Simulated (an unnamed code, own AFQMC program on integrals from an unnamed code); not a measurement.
# Si₂N (quartet): quantum Monte Carlo beside coupled cluster at angle Si1–N2–Si3 = 159.3°, cc-pVDZ

Aim: compute Si₂N (quartet) with auxiliary-field quantum Monte Carlo on the same integrals as coupled cluster, and set the energies side by side.

The runs use the unnamed code, Gaussian basis, and an in-house AFQMC program on its integrals; all values are calculated; cc-pVDZ, frozen cores.

To be run: PBE (unrestricted); r2SCAN (unrestricted); PBE0 (unrestricted); B3LYP (unrestricted); wB97M-V (unrestricted); B2PLYP (unrestricted); CCSD(T) on UHF; CCSDT(Q) on UHF; Phaseless AFQMC, CISD trial on UHF.

2 further runs of the same task are left out: 2 that didn't finish. Runs told in other sessions of the task aren't counted.

## Step 1: The geometry

The geometry derives from a PBE0/def2-TZVP stationary point (not a proven minimum). One angle is set to the value named; bond lengths are kept.

3 atoms, charge 0, spin multiplicity 4.

Atoms are counted from 1 here; the program's logs count them from 0.

Bond lengths: Si1–N2 1.661 Å, N2–Si3 1.597 Å. Angles: Si1–N2–Si3 159.3°.

## Step 2: PBE (unrestricted)

Input file in.yaml:

```yaml
crystal:
  periodic: [false, false, false]
  atoms:
    - {symbol: Si, position_ang: [0.103305, 0.000000, 1.613118]}
    - {symbol: N, position_ang: [-0.195130, 0.000000, -0.020953]}
    - {symbol: Si, position_ang: [0.091825, 0.000000, -1.592165]}
basis:
  gaussian: {orbitals: cc-pVDZ}
magnetization: {spin_polarized: true, initial_magnetization: 3}
hamiltonian: {xc: {name: PBE}}
output: {orbitals: {seedname: orbitals}}
```

The run is started by

```sh
$ dft run in.yaml --threads 1 --pin off --events-out ev --progress --plain --max-ram 1382MiB
```

Output:

```text
Functional definition: PBE
  name "PBE"
  cite "Perdew, Burke & Ernzerhof, Phys. Rev. Lett. 77, 3865 (1996) doi:10.1103/PhysRevLett.77.3865"
  parent pbe
  parameter kappa = 0.804
  parameter beta = 0.06672455060314922
  exchange = pbe_x(kappa = kappa, mu = beta*pi^2/3)
  correlation = pbe_c(beta = beta)
506 factors; integrals over basis functions are off by at most 6.4e-4 eV
mean field evaluation 1: about -17218.8751 eV, gradient 5.2e1 eV
mean field evaluation 2: about -17112.9039 eV, gradient 1.1e2 eV
mean field evaluation 4: about -17204.9183 eV, gradient 4.5e1 eV
mean field evaluation 8: about -17230.9831 eV, gradient 1.5e0 eV
mean field evaluation 16: about -17231.0047 eV, gradient 1.1e-2 eV
mean field evaluation 32: about -17229.6419 eV, gradient 5.9e0 eV
mean field evaluation 64: about -17229.3528 eV, gradient 6.4e-4 eV
mean field evaluation 96: about -17229.5755 eV, gradient 3.4e0 eV
mean field -17231.00469060 eV, -633.2277427850 hartree, gradient 1.2e-5 eV, S^2 3.772804; 10 other end points of the search recorded, 0 dependent functions left out
reference -17231.00472152 eV, -633.2277439213 hartree; 19, 16 occupied and 31, 34 virtual orbitals, 506 factors
Total energy: -17231.00472152 eV, -633.2277439213 hartree
```

Wall time 4.6 s (1 thread of Intel Xeon Platinum 8488C (Sapphire Rapids), shared host).

From the report: ⟨S²⟩ of the determinant 3.773 (pure quartet: 3.75).

## Step 3: r2SCAN (unrestricted)

Edit in.yaml of step 2 so:

```diff
@@ -9,3 +9,2 @@
 magnetization: {spin_polarized: true, initial_magnetization: 3}
-hamiltonian: {xc: {name: PBE}}
-output: {orbitals: {seedname: orbitals}}
+hamiltonian: {xc: {name: r2SCAN}}
```

Same command.

Output, cut to the lines that bear on the results:

```text
Functional definition: r2SCAN
  name "r2SCAN"
  cite "Furness, Kaplan, Ning, Perdew & Sun, J. Phys. Chem. Lett. 11, 8208 (2020) doi:10.1021/acs.jpclett.0c02405"
  cite "Furness, Kaplan, Ning, Perdew & Sun, J. Phys. Chem. Lett. 11, 9248 (2020) doi:10.1021/acs.jpclett.0c03077"
  parent r2scan
[...]
506 factors; integrals over basis functions are off by at most 6.4e-4 eV
[...]
mean field -17238.35208115 eV, -633.4977544076 hartree, gradient 4.8e-5 eV, S^2 3.783854; 4 other end points of the search recorded, 0 dependent functions left out
reference -17238.35209120 eV, -633.4977547770 hartree; 19, 16 occupied and 31, 34 virtual orbitals, 506 factors
Total energy: -17238.35209120 eV, -633.4977547770 hartree
```

Wall time 6 s (1 thread of Intel Xeon Platinum 8488C (Sapphire Rapids), shared host).

From the report: ⟨S²⟩ of the determinant 3.784 (pure quartet: 3.75).

## Step 4: PBE0 (unrestricted)

Edit in.yaml of step 3 so:

```diff
@@ -9,2 +9,3 @@
 magnetization: {spin_polarized: true, initial_magnetization: 3}
-hamiltonian: {xc: {name: r2SCAN}}
+hamiltonian: {xc: {name: PBE0}}
+output: {orbitals: {seedname: orbitals}}
```

The command is unchanged.

Output, cut to the lines that bear on the results:

```text
Functional definition: PBE0
  name "PBE0"
  cite "Adamo & Barone, J. Chem. Phys. 110, 6158 (1999) doi:10.1063/1.478522"
  cite "Perdew, Burke & Ernzerhof, Phys. Rev. Lett. 77, 3865 (1996) doi:10.1103/PhysRevLett.77.3865"
  parent pbe
[...]
506 factors; integrals over basis functions are off by at most 6.4e-4 eV
[...]
mean field -17232.00921308 eV, -633.2646583053 hartree, gradient 2.3e-5 eV, S^2 3.781579; 2 other end points of the search recorded, 0 dependent functions left out
reference -17232.00923600 eV, -633.2646591476 hartree; 19, 16 occupied and 31, 34 virtual orbitals, 506 factors
Total energy: -17232.00923600 eV, -633.2646591476 hartree
```

Run time: 3 s. Hardware: 1 thread of Intel Xeon Platinum 8488C (Sapphire Rapids), shared host.

From the report: ⟨S²⟩ of the determinant 3.782 (pure quartet: 3.75).

## Step 5: B3LYP (unrestricted)

Edit in.yaml of step 4 so:

```diff
@@ -9,3 +9,2 @@
 magnetization: {spin_polarized: true, initial_magnetization: 3}
-hamiltonian: {xc: {name: PBE0}}
-output: {orbitals: {seedname: orbitals}}
+hamiltonian: {xc: {name: B3LYP}}
```

Launched as before.

Output, cut to the lines that bear on the results:

```text
Functional definition: B3LYP
  name "B3LYP"
  cite "Stephens, Devlin, Chabalowski & Frisch, J. Phys. Chem. 98, 11623 (1994) doi:10.1021/j100096a001"
  cite "Becke, Phys. Rev. A 38, 3098 (1988) doi:10.1103/PhysRevA.38.3098"
  cite "Lee, Yang & Parr, Phys. Rev. B 37, 785 (1988) doi:10.1103/PhysRevB.37.785"
  cite "Vosko, Wilk & Nusair, Can. J. Phys. 58, 1200 (1980) doi:10.1139/p80-159"
[...]
506 factors; integrals over basis functions are off by at most 6.4e-4 eV
[...]
mean field -17241.24167425 eV, -633.6039449954 hartree, gradient 2.1e-5 eV, S^2 3.774965; 6 other end points of the search recorded, 0 dependent functions left out
reference -17241.24187035 eV, -633.6039522020 hartree; 19, 16 occupied and 31, 34 virtual orbitals, 506 factors
Total energy: -17241.24187035 eV, -633.6039522020 hartree
```

Wall time 2.3 s (1 thread of Intel Xeon Platinum 8488C (Sapphire Rapids), shared host).

From the report: ⟨S²⟩ of the determinant 3.775 (pure quartet: 3.75).

## Step 6: wB97M-V (unrestricted)

Edit in.yaml of step 5 so:

```diff
@@ -9,2 +9,3 @@
 magnetization: {spin_polarized: true, initial_magnetization: 3}
-hamiltonian: {xc: {name: B3LYP}}
+hamiltonian: {xc: {name: wB97M-V}}
+output: {orbitals: {seedname: orbitals}}
```

Launched as before.

Output, cut to the lines that bear on the results:

```text
Functional definition: wB97M-V
  name "wB97M-V"
  cite "Mardirossian & Head-Gordon, J. Chem. Phys. 144, 214110 (2016) doi:10.1063/1.4952647"
  cite "Becke, J. Chem. Phys. 107, 8554 (1997) doi:10.1063/1.475007"
  cite "Vydrov & Van Voorhis, J. Chem. Phys. 133, 244103 (2010) doi:10.1063/1.3521275"
  # Of w^i u^j: cxij and so on, Table III.
[...]
  gx(w, u) = 1 - cx + cx01*u + cx10*w
  gss(w, u) = css00 + css04*u^4 + css10*w + css20*w^2 + css43*w^4*u^3
  gos(w, u) = cos00 + cos10*w + (cos20 + cos21*u)*w^2 + (cos60 + cos61*u)*w^6
[...]
      + integral(e_c_pw_mod_opposite_spin*gos(b97_w_opposite, b97_u_opposite)) + vv10(b, c)
506 factors; integrals over basis functions are off by at most 6.4e-4 eV
156 factors; integrals over basis functions are off by at most 1.5e-5 eV
[...]
mean field -17238.72517586 eV, -633.5114653854 hartree, gradient 1.8e-5 eV, S^2 3.770059; 2 other end points of the search recorded, 0 dependent functions left out
reference -17238.72520619 eV, -633.5114665000 hartree; 19, 16 occupied and 31, 34 virtual orbitals, 506 factors
Total energy: -17238.72520619 eV, -633.5114665000 hartree
```

Wall time 4.3 s (1 thread of Intel Xeon Platinum 8488C (Sapphire Rapids), shared host).

From the report: ⟨S²⟩ of the determinant 3.770 (pure quartet: 3.75).

## Step 7: B2PLYP (unrestricted)

Edit in.yaml of step 6 so:

```diff
@@ -9,3 +9,3 @@
 magnetization: {spin_polarized: true, initial_magnetization: 3}
-hamiltonian: {xc: {name: wB97M-V}}
-output: {orbitals: {seedname: orbitals}}
+hamiltonian: {xc: {name: B2PLYP}}
+correlation: {electrons: outside_noble_gas}
```

Same command.

Output, cut to the lines that bear on the results:

```text
Functional definition: B2PLYP
  name "B2PLYP"
  cite "Grimme, J. Chem. Phys. 124, 034108 (2006) doi:10.1063/1.2148954"
  cite "Becke, Phys. Rev. A 38, 3098 (1988) doi:10.1103/PhysRevA.38.3098"
  cite "Lee, Yang & Parr, Phys. Rev. B 37, 785 (1988) doi:10.1103/PhysRevB.37.785"
[...]
506 factors; integrals over basis functions are off by at most 6.4e-4 eV
[...]
mean field -17229.40361488 eV, -633.1689043377 hartree, gradient 3.7e-6 eV, S^2 3.791981; 5 other end points of the search recorded, 0 dependent functions left out
11 core orbitals not correlated: weight in the atoms' cores, before any rotation towards them, 1.000 or more for the frozen orbitals, at most 0.000 for the correlated occupied ones
reference -17229.40373822 eV, -633.1689088704 hartree; 8, 5 occupied and 31, 34 virtual orbitals, 506 factors
second order -10.29865544 eV of doubles, -0.00000000 eV of singles
Total energy: -17232.18437519 eV, -633.2710953942 hartree
```

Run time: 7.5 s. Hardware: 1 thread of Intel Xeon Platinum 8488C (Sapphire Rapids), shared host.

From the report: ⟨S²⟩ of the determinant 3.792 (pure quartet: 3.75).

## Step 8: CCSD(T) on UHF

Edit in.yaml of step 7 so:

```diff
@@ -9,3 +9,2 @@
 magnetization: {spin_polarized: true, initial_magnetization: 3}
-hamiltonian: {xc: {name: B2PLYP}}
-correlation: {electrons: outside_noble_gas}
+correlation: {method: ccsd_t, electrons: outside_noble_gas, hamiltonian_folder: ham}
```

The command is unchanged.

Output, cut to the lines that bear on the results:

```text
Functional definition: HF
  name "HF"
  cite "Fock, Z. Phys. 61, 126 (1930) doi:10.1007/BF01340294"
  parent pbe
[...]
506 factors; integrals over basis functions are off by at most 6.4e-4 eV
[...]
mean field -17202.65165477 eV, -632.1857879365 hartree, gradient 2.4e-6 eV, S^2 3.861273; 33 other end points of the search recorded, 0 dependent functions left out
determinant -17202.65165477 eV, -632.1857879365 hartree, with singles and doubles -17210.84087853 eV, -632.4867363591 hartree
determinant -17202.38567878 eV, -632.1760134994 hartree, with singles and doubles -17210.64471978 eV, -632.4795276579 hartree
determinant -17201.58729427 eV, -632.1466734099 hartree, with singles and doubles -17209.25437293 eV, -632.4284333537 hartree
determinant -17201.55386985 eV, -632.1454450849 hartree, with singles and doubles -17209.06040030 eV, -632.4213049911 hartree
[...]
determinant -17199.57733157 eV, -632.0728086431 hartree, with singles and doubles -17208.01686958 eV, -632.3829559443 hartree
determinant -17202.65165477 eV, -632.1857879365 hartree, with singles and doubles -17210.85457724 eV, -632.4872397774 hartree
determinant -17202.38567878 eV, -632.1760134994 hartree, with singles and doubles -17210.66781151 eV, -632.4803762633 hartree
determinant -17201.28268431 eV, -632.1354792003 hartree, with singles and doubles -17210.66046585 eV, -632.4801063153 hartree
11 core orbitals not correlated: weight in the atoms' cores, before any rotation towards them, 1.000 or more for the frozen orbitals, at most 0.000 for the correlated occupied ones
reference -17202.65165477 eV, -632.1857879365 hartree; 8, 5 occupied and 31, 34 virtual orbitals, 506 factors
second order -7.58366592 eV of doubles, -0.00000000 eV of singles
cycle   1  -8.20292224 eV  change    2.4e-7 eV  update   2.7e-6
perturbative correction -0.44273523 eV, -0.0162702195 hartree
Total energy: -17211.29731223 eV, -632.5035099882 hartree
```

Wall time 25 s (1 thread of Intel Xeon Platinum 8488C (Sapphire Rapids), shared host).

From the report: ⟨S²⟩ of the determinant 3.861 (pure quartet: 3.75); correlation -8.6457 eV; T1 0.046; largest double amplitude 0.07.

This run also writes the integrals to the folder ham.

## Step 9: CCSDT(Q) on UHF

Edit in.yaml of step 8 so:

```diff
@@ -9,2 +9,2 @@
 magnetization: {spin_polarized: true, initial_magnetization: 3}
-correlation: {method: ccsd_t, electrons: outside_noble_gas, hamiltonian_folder: ham}
+correlation: {method: ccsdt_q, electrons: outside_noble_gas}
```

Same command.

Output, cut to the lines that bear on the results:

```text
Functional definition: HF
  name "HF"
  cite "Fock, Z. Phys. 61, 126 (1930) doi:10.1007/BF01340294"
  parent pbe
[...]
944 factors; integrals over basis functions are off by at most 1.7e-7 eV
[...]
mean field -17202.65181853 eV, -632.1857939546 hartree, gradient 2.5e-6 eV, S^2 3.861275; 33 other end points of the search recorded, 0 dependent functions left out
determinant -17202.65181853 eV, -632.1857939546 hartree, with singles and doubles -17210.84103061 eV, -632.4867419478 hartree
determinant -17202.38584538 eV, -632.1760196219 hartree, with singles and doubles -17210.64487446 eV, -632.4795333423 hartree
determinant -17201.58745074 eV, -632.1466791598 hartree, with singles and doubles -17209.25455807 eV, -632.4284401574 hartree
determinant -17201.55402083 eV, -632.1454506336 hartree, with singles and doubles -17209.06057418 eV, -632.4213113809 hartree
[...]
determinant -17202.65181853 eV, -632.1857939546 hartree, with singles and doubles -17210.85472934 eV, -632.4872453669 hartree
determinant -17202.38584538 eV, -632.1760196219 hartree, with singles and doubles -17210.66796619 eV, -632.4803819478 hartree
determinant -17201.28285036 eV, -632.1354853025 hartree, with singles and doubles -17210.66062054 eV, -632.4801120000 hartree
11 core orbitals not correlated: weight in the atoms' cores, before any rotation towards them, 1.000 or more for the frozen orbitals, at most 0.000 for the correlated occupied ones
reference -17202.65181853 eV, -632.1857939546 hartree; 8, 5 occupied and 31, 34 virtual orbitals, 944 factors
second order -7.58365725 eV of doubles, -0.00000000 eV of singles
cycle   1  -7.61275408 eV  change   -2.9e-2 eV  update   1.4e-1
[...]
cycle  36  -8.75446070 eV  change    4.5e-7 eV  update   2.2e-7
perturbative correction -0.09744779 eV, -0.0035811402 hartree
Total energy: -17211.50372701 eV, -632.5110955915 hartree
```

Wall time 75 s (1 thread of Intel Xeon Platinum 8488C (Sapphire Rapids), shared host); peak memory 0.5 GiB.

From the report: ⟨S²⟩ of the determinant 3.861 (pure quartet: 3.75); correlation -8.8519 eV; T1 0.073; largest double amplitude 0.21.

## Step 10: Phaseless AFQMC, CISD trial on UHF

It reads the integrals that the CCSD(T) run on this determinant wrote.

The run is started by

```sh
$ afqmc ham --method phaseless --trial cisd --walkers 60 --populations 1 --least-time 40 --time-step 0.005 --steps-per-block 50 --equilibration-blocks 28 --max-blocks 300 --target-error 0.00043 --factor-cut 1e-05 --start spin_pure --seed 2624 --release-times 0.24,0.51,0.99,1.62,2.4 --release-step 0.03 --release-every 4 --taylor-order 6
```

Output:

```text
orbitals 39  electrons 8 5  factors 292 of 506
reference energy -632.18578794 Eh
CCSD correlation -0.30145160 Eh in 19 cycles, weight of the determinant in the CISD state 0.7997
energy of the start -632.480956 Eh
 block  time / (1/Eh)  mean weight  energy / Eh
     1     0.250  1.0000  -632.478875
     2     0.500  0.9991  -632.480555
     3     0.750  1.0009  -632.481878
     4     1.000  1.0001  -632.488477
     5     1.250  0.9992  -632.495856
     6     1.500  0.9986  -632.495367
     7     1.750  1.0002  -632.500822
     8     2.000  0.9988  -632.503008
     9     2.250  0.9989  -632.511224
    10     2.500  0.9991  -632.504758
    17     4.250  1.0019  -632.507712
    25     6.250  1.0001  -632.506637
    33     8.250  1.0004  -632.492711
    41    10.250  0.9975  -632.501146
    49    12.250  1.0020  -632.513127
    57    14.250  0.9972  -632.511036
    65    16.250  0.9982  -632.501481
    73    18.250  0.9979  -632.515282
    81    20.250  1.0005  -632.513637
    89    22.250  0.9997  -632.503205
    97    24.250  0.9988  -632.509562
   105    26.250  0.9987  -632.508600
   113    28.250  0.9986  -632.490683
   121    30.250  1.0004  -632.491804
   129    32.250  1.0018  -632.510220
   137    34.250  0.9991  -632.533484
   145    36.250  1.0000  -632.500340
   153    38.250  1.0015  -632.509774
   161    40.250  1.0019  -632.522839
   169    42.250  1.0003  -632.491345
   177    44.250  1.0020  -632.492367
   185    46.250  0.9998  -632.499051
   193    48.250  0.9995  -632.499437
   201    50.250  1.0013  -632.515275
   209    52.250  1.0005  -632.519041
   217    54.250  1.0033  -632.521455
   225    56.250  0.9989  -632.494424
   233    58.250  1.0037  -632.517188
   241    60.250  0.9984  -632.524429
   249    62.250  1.0002  -632.511142
   257    64.250  1.0006  -632.492524
   265    66.250  1.0009  -632.512909
   273    68.250  0.9986  -632.511420
   281    70.250  0.9999  -632.519156
   289    72.250  0.9977  -632.508711
   297    74.250  0.9994  -632.494445
   305    76.250  0.9974  -632.487468
   313    78.250  1.0000  -632.491757
   321    80.250  0.9991  -632.500074
blocks merged  error / Eh  count
     1  0.000725  300
     2  0.000916  150
     4  0.001040  75
     8  0.001194  37
    16  0.001200  18
    32  0.001180  9
released: time / (1/Eh)  energy / Eh  error  mean overlap
  0.24  -632.507675  0.001041  0.9997
  0.51  -632.508699  0.001160  0.9823
  0.99  -632.508849  0.001186  0.9799
  1.62  -632.510296  0.001531  0.9756
  2.40  -632.507066  0.002423  1.0030
energy -632.508887 +/- 0.001200 Eh
```

Energy -17211.4436 ± 0.0327 eV. Caveats: constraint bias not in the error; error above the target.

## Step 11: All levels side by side

On the UHF determinant, counted from CCSDT(Q) (a yardstick, not exact):

```csv
level,energy (eV),from CCSDT(Q) (kcal/mol),statistical error (kcal/mol)
HF,-17202.6517,+204.13,
MP2,-17210.2353,+29.25,
CCSD,-17210.8546,+14.97,
CCSD(T),-17211.2973,+4.76,
CCSDT(Q),-17211.5037,0.00,
"Phaseless AFQMC, CISD trial, step 0.005, 60 walkers",-17211.4436,+1.39,0.75
```

The functionals' totals stand on their own zeros and serve differences with other points: PBE -17231.005 eV; r2SCAN -17238.352 eV; PBE0 -17232.009 eV; B3LYP -17241.242 eV; wB97M-V -17238.725 eV; B2PLYP -17232.184 eV.

## Step 12: What came out

```
                                        quantity                  value
                    CCSD(T) on UHF from CCSDT(Q)         +4.76 kcal/mol
Phaseless AFQMC, CISD trial on UHF from CCSDT(Q)  +1.39 ± 0.75 kcal/mol
```

In words: On UHF the phaseless walk with the CISD trial lies +1.39 kcal/mol from CCSDT(Q), within three error bars. Error bars are statistical and leave out the constraint, the time step and what remains of the start.
